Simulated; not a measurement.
# SiH₃Cl (built from SMILES [H][H].[SiH]Cl): one structure at several levels

A test off equilibrium: a displaced guess of a reacting structure is computed at several levels, and each is set against CCSD(T).

Computed with an electronic-structure code, Gaussian basis. Level: single points in def2-TZVPP.

Correlated methods freeze the cores.

### 1 The system as given

5 atoms, charge 0, spin multiplicity 1.

Atoms are counted from 1 here; the program's logs count them from 0.

Bond lengths: Si1–Cl2 2.068 Å, Si1–H4 1.690 Å, Si1–H5 1.429 Å. Angles: Cl2–Si1–H4 98.7°, Cl2–Si1–H5 105.4°, H4–Si1–H5 78.8°.

Geometry (Å):

```mol
ClH3Si
  3D, bonds by distance, orders not assigned

  5  3  0  0  0  0  0  0  0  0999 V2000
   -0.0158   -0.5528    0.3929 Si  0  0
    1.7623   -0.5888   -0.6618 Cl  0  0
   -1.2796   -0.0760   -0.7250 H   0  0
   -0.7869    0.6931   -0.4499 H   0  0
    0.1128    0.5300    1.3172 H   0  0
  1  2  8  0
  1  4  8  0
  1  5  8  0
M  END
```

### 2 CCSD(T)/def2-TZVPP

run/in.yaml

```yaml
crystal:
  periodic: [false, false, false]
  atoms:
    - {symbol: Si, position_ang: [-0.015800, -0.552800, 0.392900]}
    - {symbol: Cl, position_ang: [1.762300, -0.588800, -0.661800]}
    - {symbol: H, position_ang: [-1.279600, -0.076000, -0.725000]}
    - {symbol: H, position_ang: [-0.786900, 0.693100, -0.449900]}
    - {symbol: H, position_ang: [0.112800, 0.530000, 1.317200]}
basis:
  gaussian: {orbitals: def2-TZVPP}
correlation: {method: ccsd_t}
output: {forces: true}
```

The command line of these runs was not kept.

What it wrote (excerpt; [...] marks lines left out):

```text
Functional definition: HF
  name "HF"
  cite "Fock, Z. Phys. 61, 126 (1930) doi:10.1007/BF01340294"
  parent pbe
[...]
719 factors; integrals over basis functions are off by at most 7.7e-4 eV
[...]
mean field -20411.85363914 eV, -750.1217855870 hartree, gradient 2.8e-6 eV, S^2 0.000000; 0 other end points of the search recorded, 0 dependent functions left out
10 core orbitals not correlated: weight in the atoms' cores, before any rotation towards them, 1.000 or more for the frozen orbitals, at most 0.000 for the correlated occupied ones
reference -20411.85363914 eV, -750.1217855870 hartree; 7, 7 occupied and 109, 109 virtual orbitals, 719 factors
second order -9.15988176 eV of doubles, -0.00000000 eV of singles
cycle   1  -9.87713049 eV  change   -7.2e-1 eV  update   7.3e-2
[...]
cycle  11  -10.20922339 eV  change   -5.9e-6 eV  update   5.2e-6
perturbative correction -0.41999568 eV, -0.0154345565 hartree
[...]
Total energy: -20422.48285820 eV, -750.5124021829 hartree
Atom 0 at    -0.015800    -0.552800     0.392900 Å, force    -0.693380    -2.781455    -0.162467 eV/Å
Atom 1 at     1.762300    -0.588800    -0.661800 Å, force     0.255687     0.324154    -0.343425 eV/Å
Atom 2 at    -1.279600    -0.076000    -0.725000 Å, force     1.527379     1.089290     1.137326 eV/Å
Atom 3 at    -0.786900     0.693100    -0.449900 Å, force    -0.981027    -0.003862    -0.976380 eV/Å
Atom 4 at     0.112800     0.530000     1.317200 Å, force    -0.108659     1.371872     0.344946 eV/Å
Dipole moment:    -0.359912     0.247998    -0.041877 e Å
```

It took 18 s on 4 threads, shared host; peak memory 0.89 GiB.

### 3 PBE0-D4/def2-TZVPP

Changes to run/in.yaml since step 2:

```diff
@@ -10,3 +10,3 @@
   gaussian: {orbitals: def2-TZVPP}
-correlation: {method: ccsd_t}
-output: {forces: true}
+hamiltonian: {xc: pbe0, dispersion: d4}
+output: {forces: true, orbitals: {seedname: orbitals}}
```

What it wrote (excerpt; [...] marks lines left out):

```text
Functional definition: PBE0
  name "PBE0"
  cite "Adamo & Barone, J. Chem. Phys. 110, 6158 (1999) doi:10.1063/1.478522"
  cite "Perdew, Burke & Ernzerhof, Phys. Rev. Lett. 77, 3865 (1996) doi:10.1103/PhysRevLett.77.3865"
[... 1 set-up line as earlier in the session ...]
[...]
793 factors; their error is unknown
[...]
mean field -20440.60618246 eV, -751.1784220649 hartree, gradient 3.3e-5 eV, S^2 0.000000; 0 other end points of the search recorded, 0 dependent functions left out
[...]
reference -20440.60620700 eV, -751.1784229666 hartree; 17, 17 occupied and 109, 109 virtual orbitals, 793 factors
Total energy: -20440.67700656 eV, -751.1810248027 hartree
Atom 0 at    -0.015800    -0.552800     0.392900 Å, force    -0.655455    -2.798022    -0.353905 eV/Å
Atom 1 at     1.762300    -0.588800    -0.661800 Å, force     0.151736     0.325530    -0.272437 eV/Å
Atom 2 at    -1.279600    -0.076000    -0.725000 Å, force     1.405008     0.843347     1.079428 eV/Å
Atom 3 at    -0.786900     0.693100    -0.449900 Å, force    -0.805712     0.183833    -0.852379 eV/Å
Atom 4 at     0.112800     0.530000     1.317200 Å, force    -0.095578     1.445312     0.399293 eV/Å
Dipole moment:    -0.352962     0.247290    -0.029915 e Å
```

It took 1.2 s on 4 threads, shared host; peak memory 0.19 GiB.

### 4 wB97M-V/def2-TZVPP

Changes to run/in.yaml since step 3:

```diff
@@ -10,3 +10,3 @@
   gaussian: {orbitals: def2-TZVPP}
-hamiltonian: {xc: pbe0, dispersion: d4}
-output: {forces: true, orbitals: {seedname: orbitals}}
+hamiltonian: {xc: {name: wB97M-V}}
+output: {forces: true}
```

The log in run was not kept; the run's report gives a total energy of -20446.623684 eV.

Run time: 3.3 s. Hardware: 4 threads, shared host; peak memory 0.25 GiB.

### 5 r2SCAN-D4/def2-TZVPP

Changes to run/in.yaml since step 4:

```diff
@@ -10,3 +10,3 @@
   gaussian: {orbitals: def2-TZVPP}
-hamiltonian: {xc: {name: wB97M-V}}
+hamiltonian: {xc: r2scan, dispersion: d4}
 output: {forces: true}
```

The log in run was not kept; the run's report gives a total energy of -20446.541631 eV.

It took 1.7 s on 4 threads, shared host; peak memory 0.14 GiB.

### 6 PBE-D4/def2-TZVPP

Changes to run/in.yaml since step 5:

```diff
@@ -10,3 +10,3 @@
   gaussian: {orbitals: def2-TZVPP}
-hamiltonian: {xc: r2scan, dispersion: d4}
+hamiltonian: {xc: pbe, dispersion: d4}
 output: {forces: true}
```

The log in run was not kept; the run's report gives a total energy of -20438.979376 eV.

It took 0.93 s on 4 threads, shared host; peak memory 0.13 GiB.

### 7 revPBE-D4/def2-TZVPP

Changes to run/in.yaml since step 6:

```diff
@@ -10,3 +10,3 @@
   gaussian: {orbitals: def2-TZVPP}
-hamiltonian: {xc: pbe, dispersion: d4}
+hamiltonian: {xc: {name: revPBE}, dispersion: d4}
 output: {forces: true}
```

The log in run was not kept; the run's report gives a total energy of -20444.589480 eV.

Run time: 0.81 s. Hardware: 4 threads, shared host; peak memory 0.13 GiB.

### 8 wB97X-V/def2-TZVPP

Changes to run/in.yaml since step 7:

```diff
@@ -10,3 +10,3 @@
   gaussian: {orbitals: def2-TZVPP}
-hamiltonian: {xc: {name: revPBE}, dispersion: d4}
+hamiltonian: {xc: {name: wB97X-V}}
 output: {forces: true}
```

The log in run was not kept; the run's report gives a total energy of -20444.844639 eV.

Wall time 2.5 s (4 threads, shared host); peak memory 0.24 GiB.

### 9 Side by side

```csv
method,RMS force component (eV/Å),RMS error against CCSD(T) (eV/Å),angle to CCSD(T) forces (°),dipole (D)
CCSD(T),1.073,reference,reference,2.11
PBE0-D4,1.036,0.122,6.3,2.08
wB97M-V,1.064,0.027,1.4,2.11
r2SCAN-D4,0.996,0.190,9.6,2.01
PBE-D4,1.041,0.240,12.9,1.91
revPBE-D4,1.061,0.258,13.9,1.90
wB97X-V,1.066,0.042,2.2,2.20
```

Energy less the free neutral atoms in their ground states at the same level (atoms from separate runs):

Differences are taken before rounding.

```csv
method,rung,energy less atoms (kJ/mol),from CCSD(T) (kJ/mol)
PBE-D4,GGA,-1151.2,-46.8
revPBE-D4,GGA,-1131.2,-26.8
r2SCAN-D4,meta-GGA,-1151.5,-47.1
PBE0-D4,hybrid,-1131.6,-27.3
wB97X-V,range-separated hybrid,-1144.4,-40.1
wB97M-V,range-separated hybrid,-1154.1,-49.7
Hartree-Fock,wavefunction,-773.6,+330.7
MP2,wavefunction,-1094.3,+10.1
CCSD,wavefunction,-1085.5,+18.9
CCSD(T),wavefunction,-1104.4,0
```

What each level took, beside its miss in the forces (shared host):

```csv
method,time,RMS force error (eV/Å)
CCSD(T),18 s,0
PBE0-D4,1.2 s,0.122
wB97M-V,3.3 s,0.027
r2SCAN-D4,1.7 s,0.190
PBE-D4,0.93 s,0.240
revPBE-D4,0.81 s,0.258
wB97X-V,2.5 s,0.042
```

### 10 Summary of results

| quantity | value |
| --- | --- |
| energy less free atoms, CCSD(T)/def2-TZVPP | -1104.4 kJ/mol |
| RMS force component | 0.996 to 1.073 eV/Å over the methods |
| RMS force error | PBE0-D4 0.122, wB97M-V 0.027, r2SCAN-D4 0.190, PBE-D4 0.240, revPBE-D4 0.258, wB97X-V 0.042 eV/Å |
| HOMO and LUMO, PBE0-D4 | -6.45 and -0.90 eV |
| T1 diagnostic | 0.012 |

In words: Against CCSD(T) the functionals' energies less atoms differ by -49.7 to -26.8 kJ/mol, PBE-D4 by -46.8 kJ/mol. CCSD(T) in triple zeta still lacks some correlation energy of the bonds, so part of these gaps is its own basis error and they don't rank the functionals. On forces the order runs from wB97M-V to revPBE-D4. Frozen-core CCSD(T) forces in triple zeta carry basis errors of their own, and this is one geometry, so small gaps rank nothing.
